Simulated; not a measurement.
# AlN (triplet): one geometry, many settings

What do other methods and options give for AlN (triplet) at this geometry, and how long do they take?

Method: the settings change from run to run; program: unnamed code, Gaussian basis.

17 further runs of the same task are left out: 7 that didn't finish, 10 set aside as unsound or not needed.

## Step 1: The geometry

The geometry is a PBE0/def2-TZVPD stationary point (not a proven minimum) of the parent state, kept for this charge and spin.

2 atoms, charge 0, spin multiplicity 3.

Atoms are counted from 1 here; the program's logs count them from 0.

Bond lengths: Al1–N2 1.852 Å.

## Step 2: MRCISD+Q(relaxed)(2,8)/def2-SVP

Contents of in.yaml:

```yaml
crystal:
  periodic: [false, false, false]
  atoms:
    - {symbol: Al, position_ang: [0.000000, 0.000000, 0.000000]}
    - {symbol: N, position_ang: [0.000000, 0.000000, 1.852000]}
basis:
  gaussian: {orbitals: def2-SVP}
magnetization: {spin_polarized: false, initial_magnetization: 2}
correlation: {method: fic_mrcisd_q_relaxed, electrons: outside_noble_gas, active_space: {window: {electrons: 2, orbitals: 8}}}
```

On the command line:

```bash
$ dft run in.yaml --threads 1 --pin off --events-out ev --progress --plain --max-ram 2393MiB
```

The log of the run (excerpt; [...] marks lines left out):

```text
Functional definition: HF
  name "HF"
  cite "Fock, Z. Phys. 61, 126 (1930) doi:10.1007/BF01340294"
  parent pbe
[...]
298 factors; integrals over basis functions are off by at most 7.3e-4 eV
[...]
mean field -8058.76850348 eV, -296.1542800736 hartree, gradient 2.1e-6 eV, S^2 2.000000; 12 other end points of the search recorded, 0 dependent functions left out
reference -8058.76850348 eV, -296.1542800736 hartree; 11, 9 occupied and 21, 23 virtual orbitals, 298 factors
state -8059.00786421 eV, -296.1630764179 hartree
contracted CI cycle   1: correlation 0.00000000 eV, 0.0000000000 hartree, residual 1.74e1 eV
contracted CI cycle   2: correlation -3.76695188 eV, -0.1384329284 hartree, residual 3.96e0 eV
contracted CI cycle   3: correlation -4.03723686 eV, -0.1483657180 hartree, residual 1.67e0 eV
contracted CI cycle   4: correlation -4.09693249 eV, -0.1505594920 hartree, residual 8.54e-1 eV
contracted CI cycle   5: correlation -4.11039929 eV, -0.1510543876 hartree, residual 4.04e-1 eV
contracted CI cycle   6: correlation -4.11330483 eV, -0.1511611642 hartree, residual 1.89e-1 eV
contracted CI cycle   7: correlation -4.11395964 eV, -0.1511852281 hartree, residual 8.35e-2 eV
contracted CI cycle   8: correlation -4.11408218 eV, -0.1511897315 hartree, residual 3.69e-2 eV
contracted CI cycle   9: correlation -4.11410608 eV, -0.1511906096 hartree, residual 1.85e-2 eV
contracted CI cycle  10: correlation -4.11411207 eV, -0.1511908300 hartree, residual 1.01e-2 eV
contracted CI cycle  11: correlation -4.11411359 eV, -0.1511908859 hartree, residual 4.96e-3 eV
contracted CI cycle  12: correlation -4.11411396 eV, -0.1511908995 hartree, residual 2.07e-3 eV
contracted CI cycle  13: correlation -4.11411403 eV, -0.1511909020 hartree, residual 8.21e-4 eV
state -8059.00786421 eV, -296.1630764179 hartree; corrected -8063.48708219 eV, -296.3276846425 hartree
Total energy: -8063.48708219 eV, -296.3276846425 hartree
```

Wall time 3.9 s (1 thread of Arm Neoverse V2, shared host).

From the report: 20 determinants; active occupations 1.00, 1.00, 0.00, 0.00, 0.00, 0.00, 0.00, 0.00.

## Step 3: NEVPT2(12,8)/cc-pVDZ

Contents of in.yaml:

```yaml
crystal:
  periodic: [false, false, false]
  atoms:
    - {symbol: Al, position_ang: [0.000000, 0.000000, 0.000000]}
    - {symbol: N, position_ang: [0.000000, 0.000000, 1.852000]}
basis:
  gaussian: {orbitals: cc-pVDZ}
magnetization: {spin_polarized: false, initial_magnetization: 2}
correlation: {method: sc_nevpt2, electrons: all, active_space: {window: {electrons: 12, orbitals: 8}}}
accuracy: high
output: {forces: true}
```

Launched as before.

The log of the run (excerpt; [...] marks lines left out):

```text
Functional definition: HF
  name "HF"
  cite "Fock, Z. Phys. 61, 126 (1930) doi:10.1007/BF01340294"
  parent pbe
[...]
619 factors; integrals over basis functions are off by at most 2.6e-9 eV
[...]
mean field -8062.31524929 eV, -296.2846205779 hartree, gradient 1.3e-8 eV, S^2 2.000000; 13 other end points of the search recorded, 0 dependent functions left out
reference -8062.31524929 eV, -296.2846205779 hartree; 11, 9 occupied and 21, 23 virtual orbitals, 619 factors
state -8062.79367215 eV, -296.3022022935 hartree
state -8062.79367215 eV, -296.3022022935 hartree; corrected -8065.99034730 eV, -296.4196779388 hartree
state -8062.75476518 eV, -296.3007724888 hartree
state -8062.75476518 eV, -296.3007724888 hartree; corrected -8065.48679117 eV, -296.4011725923 hartree
state -8062.79367215 eV, -296.3022022935 hartree; corrected -8065.99034730 eV, -296.4196779388 hartree
WARN: 2 active orbitals are nearly empty or full. The corrections depend on them more than the energy does, and are more stable in an active space without them
[...]
Total energy: -8065.99034730 eV, -296.4196779388 hartree
Atom 0 at     0.000000     0.000000     0.000000 Å, force     0.000000    -0.000000    -1.608903 eV/Å
Atom 1 at     0.000000     0.000000     1.852000 Å, force    -0.000000     0.000000     1.608903 eV/Å
Dipole moment:    -0.000000     0.000000    -0.243990 e Å
```

Run time: 7.5 s. Hardware: 1 thread of Arm Neoverse V2, shared host.

From the report: 192 determinants; active occupations 2.00, 2.00, 2.00, 2.00, 1.92, 1.00, 1.00, 0.08. The report marks this result as in doubt.

## Step 4: MP2 on ROHF/aug-cc-pVDZ

Contents of in.yaml:

```yaml
crystal:
  periodic: [false, false, false]
  atoms:
    - {symbol: Al, position_ang: [0.000000, 0.000000, 0.000000]}
    - {symbol: N, position_ang: [0.000000, 0.000000, 1.852000]}
basis:
  gaussian: {orbitals: aug-cc-pVDZ}
magnetization: {spin_polarized: false, initial_magnetization: 2}
correlation: {method: mp2, electrons: all}
output: {forces: true}
```

Same command.

The log of the run (excerpt; [...] marks lines left out):

```text
Functional definition: HF
  name "HF"
  cite "Fock, Z. Phys. 61, 126 (1930) doi:10.1007/BF01340294"
  parent pbe
[...]
503 factors; integrals over basis functions are off by at most 8.6e-4 eV
[...]
mean field -8062.53522366 eV, -296.2927044869 hartree, gradient 1.1e-6 eV, S^2 2.000000; 15 other end points of the search recorded, 0 dependent functions left out
[...]
reference -8062.53522366 eV, -296.2927044869 hartree; 11, 9 occupied and 39, 41 virtual orbitals, 503 factors
second order -4.19701338 eV of doubles, -0.09167403 eV of singles
[...]
Total energy: -8066.82391107 eV, -296.4503108421 hartree
Atom 0 at     0.000000     0.000000     0.000000 Å, force    -0.000000    -0.000000    -1.909406 eV/Å
Atom 1 at     0.000000     0.000000     1.852000 Å, force     0.000000     0.000000     1.909406 eV/Å
Dipole moment:     0.000000    -0.000000    -0.259702 e Å
```

It took 2.5 s on 1 thread of Arm Neoverse V2, shared host.

## Step 5: HF/aug-cc-pVDZ

Contents of in.yaml:

```yaml
crystal:
  periodic: [false, false, false]
  atoms:
    - {symbol: Al, position_ang: [0.000000, 0.000000, 0.000000]}
    - {symbol: N, position_ang: [0.000000, 0.000000, 1.852000]}
basis:
  gaussian: {orbitals: aug-cc-pVDZ}
magnetization: {spin_polarized: true, initial_magnetization: 2}
hamiltonian: {xc: hf}
output: {forces: true, orbitals: {seedname: orbitals}}
```

Same command.

The log of the run (excerpt; [...] marks lines left out):

```text
Functional definition: HF
  name "HF"
  cite "Fock, Z. Phys. 61, 126 (1930) doi:10.1007/BF01340294"
  parent pbe
[...]
503 factors; integrals over basis functions are off by at most 8.6e-4 eV
[...]
mean field -8062.68652080 eV, -296.2982645540 hartree, gradient 9.2e-6 eV, S^2 2.109722; 7 other end points of the search recorded, 0 dependent functions left out
[...]
reference -8062.68652080 eV, -296.2982645540 hartree; 11, 9 occupied and 39, 41 virtual orbitals, 503 factors
Total energy: -8062.68652080 eV, -296.2982645540 hartree
Atom 0 at     0.000000     0.000000     0.000000 Å, force    -0.000000     0.000000    -1.493735 eV/Å
Atom 1 at     0.000000     0.000000     1.852000 Å, force     0.000000    -0.000000     1.493735 eV/Å
Dipole moment:    -0.064607    -0.000000    -0.271006 e Å
```

Run time: 1.4 s. Hardware: 1 thread of Arm Neoverse V2, shared host.

From the report: ⟨S²⟩ of the determinant 2.110 (pure triplet: 2.00).

## Step 6: CCSDT(Q)/B on UHF/STO-3G

Contents of in.yaml:

```yaml
crystal:
  periodic: [false, false, false]
  atoms:
    - {symbol: Al, position_ang: [0.000000, 0.000000, 0.000000]}
    - {symbol: N, position_ang: [0.000000, 0.000000, 1.852000]}
basis:
  gaussian: {orbitals: STO-3G, point_charges: [{charge: -1.00, position_ang: [2.751, 0.353, 0.107]}]}
magnetization: {spin_polarized: true, initial_magnetization: 2}
correlation: {method: ccsdt_q_b, electrons: valence, diis_vectors: 12}
output: {forces: true}
```

Same command.

The log of the run (excerpt; [...] marks lines left out):

```text
Functional definition: HF
  name "HF"
  cite "Fock, Z. Phys. 61, 126 (1930) doi:10.1007/BF01340294"
  parent pbe
[...]
223 factors; integrals over basis functions are off by at most 2.5e-8 eV
[...]
mean field -7964.73901921 eV, -292.6987602620 hartree, gradient 2.3e-6 eV, S^2 2.015618; 11 other end points of the search recorded, 0 dependent functions left out
determinant -7964.73901921 eV, -292.6987602620 hartree, with singles and doubles -7965.96298099 eV, -292.7437400277 hartree
determinant -7963.67711555 eV, -292.6597360221 hartree, with singles and doubles -7965.30128416 eV, -292.7194231178 hartree
determinant -7963.48156372 eV, -292.6525496250 hartree, with singles and doubles -7965.05736535 eV, -292.7104592670 hartree
6 core orbitals not correlated: weight in the atoms' cores, before any rotation towards them, 1.000 or more for the frozen orbitals, at most 0.000 for the correlated occupied ones
reference -7964.73901921 eV, -292.6987602620 hartree; 5, 3 occupied and 3, 5 virtual orbitals, 223 factors
second order -0.76851735 eV of doubles, -0.00000000 eV of singles
cycle   1  -1.01514604 eV  change   -2.5e-1 eV  update   6.1e-2
[...]
cycle  24  -1.25174560 eV  change    6.7e-8 eV  update   2.6e-7
perturbative correction -0.00112615 eV, -0.0000413854 hartree
[...]
Total energy: -7965.99189096 eV, -292.7448024496 hartree
Atom 0 at     0.000000     0.000000     0.000000 Å, force     0.871446     0.111821    -1.860275 eV/Å
Atom 1 at     0.000000     0.000000     1.852000 Å, force    -0.100829    -0.012938     1.958127 eV/Å
Dipole moment:     0.235404     0.030206    -0.486283 e Å
```

Wall time 4.4 s (1 thread of Arm Neoverse V2, shared host).

From the report: ⟨S²⟩ of the determinant 2.016 (pure triplet: 2.00); correlation -1.2529 eV; T1 0.016; largest double amplitude 0.08.

## Step 7: NEVPT2(10,6)/cc-pVDZ

Contents of in.yaml:

```yaml
crystal:
  periodic: [false, false, false]
  atoms:
    - {symbol: Al, position_ang: [0.000000, 0.000000, 0.000000]}
    - {symbol: N, position_ang: [0.000000, 0.000000, 1.852000]}
basis:
  gaussian: {orbitals: cc-pVDZ}
magnetization: {spin_polarized: false, initial_magnetization: 2}
correlation: {method: sc_nevpt2, electrons: all, active_space: {window: {electrons: 10, orbitals: 6}, states: [{multiplicity: 3, weights: [0.5, 1, 1, 1]}]}}
```

The command is unchanged.

The log of the run (excerpt; [...] marks lines left out):

```text
Functional definition: HF
  name "HF"
  cite "Fock, Z. Phys. 61, 126 (1930) doi:10.1007/BF01340294"
  parent pbe
[...]
569 factors; integrals over basis functions are off by at most 1.7e-7 eV
[...]
mean field -8062.31524926 eV, -296.2846205767 hartree, gradient 1.1e-6 eV, S^2 2.000000; 13 other end points of the search recorded, 0 dependent functions left out
reference -8062.31524926 eV, -296.2846205767 hartree; 11, 9 occupied and 21, 23 virtual orbitals, 569 factors
state -8061.87535457 eV, -296.2684547451 hartree
state -8061.47665267 eV, -296.2538027206 hartree
state -8061.42963962 eV, -296.2520750228 hartree
state -8056.81354924 eV, -296.0824368303 hartree
state -8061.87535457 eV, -296.2684547451 hartree; corrected -8065.75919898 eV, -296.4111833946 hartree
state -8061.47665267 eV, -296.2538027206 hartree; corrected -8065.83680428 eV, -296.4140353368 hartree
state -8061.42963962 eV, -296.2520750228 hartree; corrected -8065.56616601 eV, -296.4040895636 hartree
state -8056.81354924 eV, -296.0824368303 hartree; corrected -8063.34472372 eV, -296.3224530654 hartree
WARN: 2 active orbitals are nearly empty or full. The corrections depend on them more than the energy does, and are more stable in an active space without them
Total energy: -8065.03636957 eV, -296.3846199037 hartree
```

Wall time 3.2 s (1 thread of Arm Neoverse V2, shared host).

From the report: 10 determinants; active occupations (of the averaged states) 2.00, 2.00, 1.71, 1.57, 1.45, 1.27. The report marks this result as in doubt.

## Step 8: BCCD(T) on UHF/def2-SVPD

Contents of in.yaml:

```yaml
crystal:
  periodic: [false, false, false]
  atoms:
    - {symbol: Al, position_ang: [0.000000, 0.000000, 0.000000]}
    - {symbol: N, position_ang: [0.000000, 0.000000, 1.852000]}
basis:
  gaussian: {orbitals: def2-SVPD}
magnetization: {spin_polarized: true, initial_magnetization: 2}
hamiltonian: {pseudopotentials: {relativity: none}}
correlation: {method: bccd_t, electrons: outside_noble_gas}
output: {forces: true}
```

The command is unchanged.

The log of the run (excerpt; [...] marks lines left out):

```text
Functional definition: HF
  name "HF"
  cite "Fock, Z. Phys. 61, 126 (1930) doi:10.1007/BF01340294"
  parent pbe
[...]
406 factors; integrals over basis functions are off by at most 7.7e-4 eV
[...]
mean field -8059.08545601 eV, -296.1659278642 hartree, gradient 1.7e-6 eV, S^2 2.095116; 15 other end points of the search recorded, 0 dependent functions left out
determinant -8059.08545601 eV, -296.1659278642 hartree, with singles and doubles -8063.80899322 eV, -296.3395146547 hartree
determinant -8058.58479449 eV, -296.1475288927 hartree, with singles and doubles -8063.69185155 eV, -296.3352097777 hartree
determinant -8056.40838796 eV, -296.0675474279 hartree, with singles and doubles -8060.52355374 eV, -296.2187769809 hartree
determinant -8055.72144703 eV, -296.0423028144 hartree, with singles and doubles -8060.75103912 eV, -296.2271369143 hartree
determinant -8059.08545601 eV, -296.1659278642 hartree, with singles and doubles -8063.81863374 eV, -296.3398689372 hartree
determinant -8058.58479449 eV, -296.1475288927 hartree, with singles and doubles -8063.71340185 eV, -296.3360017368 hartree
6 core orbitals not correlated: weight in the atoms' cores, before any rotation towards them, 1.000 or more for the frozen orbitals, at most 0.000 for the correlated occupied ones
reference -8059.08545601 eV, -296.1659278642 hartree; 5, 3 occupied and 33, 35 virtual orbitals, 406 factors
second order -3.85779447 eV of doubles, -0.00000000 eV of singles
cycle   1  -4.73712592 eV  change   -3.9e-3 eV  update   1.3e-2
[...]
cycle  32  -4.72418651 eV  change   -1.0e-8 eV  update   8.2e-8
perturbative correction -0.13701859 eV, -0.0050353401 hartree
[...]
Total energy: -8063.94666111 eV, -296.3445738564 hartree
Atom 0 at     0.000000     0.000000     0.000000 Å, force     0.000000    -0.000000    -1.646784 eV/Å
Atom 1 at     0.000000     0.000000     1.852000 Å, force    -0.000000    -0.000000     1.646784 eV/Å
Dipole moment:    -0.003051    -0.000000    -0.242575 e Å
```

Wall time 8 s (1 thread of Arm Neoverse V2, shared host).

From the report: ⟨S²⟩ of the determinant 2.095 (pure triplet: 2.00); correlation -4.8612 eV; largest double amplitude 0.10.

## Step 9: BCCD(T) on UHF/aug-cc-pVDZ

Contents of in.yaml:

```yaml
crystal:
  periodic: [false, false, false]
  atoms:
    - {symbol: Al, position_ang: [0.000000, 0.000000, 0.000000]}
    - {symbol: N, position_ang: [0.000000, 0.000000, 1.852000]}
basis:
  gaussian: {orbitals: aug-cc-pVDZ}
magnetization: {spin_polarized: true, initial_magnetization: 2}
correlation: {method: bccd_t, electrons: outside_noble_gas, diis_vectors: 12}
```

The command is unchanged.

The log of the run (excerpt; [...] marks lines left out):

```text
Functional definition: HF
  name "HF"
  cite "Fock, Z. Phys. 61, 126 (1930) doi:10.1007/BF01340294"
  parent pbe
[...]
503 factors; integrals over basis functions are off by at most 8.6e-4 eV
[...]
mean field -8062.68652080 eV, -296.2982645540 hartree, gradient 2.1e-6 eV, S^2 2.109722; 16 other end points of the search recorded, 0 dependent functions left out
determinant -8062.68652080 eV, -296.2982645540 hartree, with singles and doubles -8067.44642439 eV, -296.4731877847 hartree
determinant -8062.18898791 eV, -296.2799805577 hartree, with singles and doubles -8067.33916262 eV, -296.4692459876 hartree
determinant -8060.03165282 eV, -296.2006999554 hartree, with singles and doubles -8064.17658857 eV, -296.3530235346 hartree
determinant -8059.38075243 eV, -296.1767798074 hartree, with singles and doubles -8064.36026070 eV, -296.3597733610 hartree
determinant -8062.68652080 eV, -296.2982645540 hartree, with singles and doubles -8067.45849207 eV, -296.4736312637 hartree
determinant -8062.18898791 eV, -296.2799805577 hartree, with singles and doubles -8067.35678723 eV, -296.4698936798 hartree
6 core orbitals not correlated: weight in the atoms' cores, before any rotation towards them, 1.000 or more for the frozen orbitals, at most 0.000 for the correlated occupied ones
reference -8062.68652080 eV, -296.2982645540 hartree; 5, 3 occupied and 39, 41 virtual orbitals, 503 factors
second order -3.86616130 eV of doubles, -0.00000000 eV of singles
cycle   1  -4.77850533 eV  change   -6.5e-3 eV  update   1.5e-2
[...]
cycle  28  -4.76291548 eV  change   -7.7e-6 eV  update   1.2e-6
perturbative correction -0.13685234 eV, -0.0050292306 hartree
Total energy: -8067.58628861 eV, -296.4783277000 hartree
```

It took 8.5 s on 1 thread of Arm Neoverse V2, shared host.

From the report: ⟨S²⟩ of the determinant 2.110 (pure triplet: 2.00); correlation -4.8998 eV; largest double amplitude 0.06.

## Step 10: CCSDT on UHF/6-31G

Contents of in.yaml:

```yaml
crystal:
  periodic: [false, false, false]
  atoms:
    - {symbol: Al, position_ang: [0.000000, 0.000000, 0.000000]}
    - {symbol: N, position_ang: [0.000000, 0.000000, 1.852000]}
basis:
  gaussian: {orbitals: 6-31G}
magnetization: {spin_polarized: true, initial_magnetization: 2}
correlation: {method: ccsdt, electrons: valence}
output: {forces: true}
```

Launched as before.

The log of the run (excerpt; [...] marks lines left out):

```text
Functional definition: HF
  name "HF"
  cite "Fock, Z. Phys. 61, 126 (1930) doi:10.1007/BF01340294"
  parent pbe
[...]
453 factors; integrals over basis functions are off by at most 9.1e-8 eV
[...]
mean field -8061.22473855 eV, -296.2445450475 hartree, gradient 6.5e-6 eV, S^2 2.102671; 19 other end points of the search recorded, 0 dependent functions left out
determinant -8061.22473855 eV, -296.2445450475 hartree, with singles and doubles -8063.96062921 eV, -296.3450871747 hartree
determinant -8061.21727413 eV, -296.2442707350 hartree, with singles and doubles -8063.95539655 eV, -296.3448948779 hartree
determinant -8060.87024800 eV, -296.2315177597 hartree, with singles and doubles -8064.03874855 eV, -296.3479580075 hartree
determinant -8058.28934565 eV, -296.1366713481 hartree, with singles and doubles -8060.71442482 eV, -296.2257913637 hartree
[...]
determinant -8061.21727413 eV, -296.2442707350 hartree, with singles and doubles -8063.95610396 eV, -296.3449208748 hartree
determinant -8060.87024800 eV, -296.2315177597 hartree, with singles and doubles -8064.04897470 eV, -296.3483338114 hartree
[...]
6 core orbitals not correlated: weight in the atoms' cores, before any rotation towards them, 1.000 or more for the frozen orbitals, at most 0.000 for the correlated occupied ones
reference -8060.87024800 eV, -296.2315177597 hartree; 5, 3 occupied and 11, 13 virtual orbitals, 453 factors
second order -2.39750330 eV of doubles, -0.00000000 eV of singles
cycle   1  -2.72093067 eV  change   -3.2e-1 eV  update   9.9e-2
[...]
cycle  28  -3.32954064 eV  change   -5.5e-7 eV  update   3.9e-7
[...]
Total energy: -8064.19978864 eV, -296.3538761215 hartree
Atom 0 at     0.000000     0.000000     0.000000 Å, force    -0.000000    -0.000000    -0.776225 eV/Å
Atom 1 at     0.000000     0.000000     1.852000 Å, force     0.000000    -0.000000     0.776225 eV/Å
Dipole moment:    -0.000000    -0.000000    -0.474461 e Å
```

Run time: 5.5 s. Hardware: 1 thread of Arm Neoverse V2, shared host.

From the report: ⟨S²⟩ of the determinant 2.089 (pure triplet: 2.00); correlation -3.3295 eV; T1 0.071; largest double amplitude 0.11.

## Step 11: The runs in one table

Where basis and cores are those of an earlier UCCSDT(Q)/aug-cc-pVDZ run (-8067.6204 eV), and the state is the same kind, the miss against it is given. † marks a result that the program doubts.

| level | correlated | functions | energy (eV) | from UCCSDT(Q) (meV) | time |
| --- | --- | --- | --- | --- | --- |
| MRCISD+Q(relaxed)(2,8)/def2-SVP | outside noble gas | 32 | -8063.4871 |  | 3.9 s |
| NEVPT2(12,8)/cc-pVDZ † | all | 32 | -8065.9903 |  | 7.5 s |
| MP2 on ROHF/aug-cc-pVDZ | all | 50 | -8066.8239 |  | 2.5 s |
| HF/aug-cc-pVDZ |  | 50 | -8062.6865 | 4933.9 | 1.4 s |
| CCSDT(Q)/B on UHF/STO-3G (beside a point charge) | valence | 14 | -7965.9919 |  | 4.4 s |
| NEVPT2(10,6)/cc-pVDZ (mean of several states) † | all | 32 | -8065.0364 |  | 3.2 s |
| BCCD(T) on UHF/def2-SVPD | outside noble gas | 44 | -8063.9467 |  | 8 s |
| BCCD(T) on UHF/aug-cc-pVDZ | outside noble gas | 50 | -8067.5863 | 34.1 | 8.5 s |
| CCSDT on UHF/6-31G | valence | 22 | -8064.1998 |  | 5.5 s |

## Step 12: Outcome

| quantity | value |
| --- | --- |
| runs | 9 |
| quickest | HF/aug-cc-pVDZ, 1.4 s |
| slowest | BCCD(T) on UHF/aug-cc-pVDZ, 8.5 s |

In words: Total energies in different bases, with other cores or another treatment of relativity can't be set against each other. BCCD(T) on UHF/aug-cc-pVDZ took 6 times as long as HF/aug-cc-pVDZ; the jobs differ in more than the method. Hartree-Fock, CASSCF and CASCI lack dynamic correlation by design.
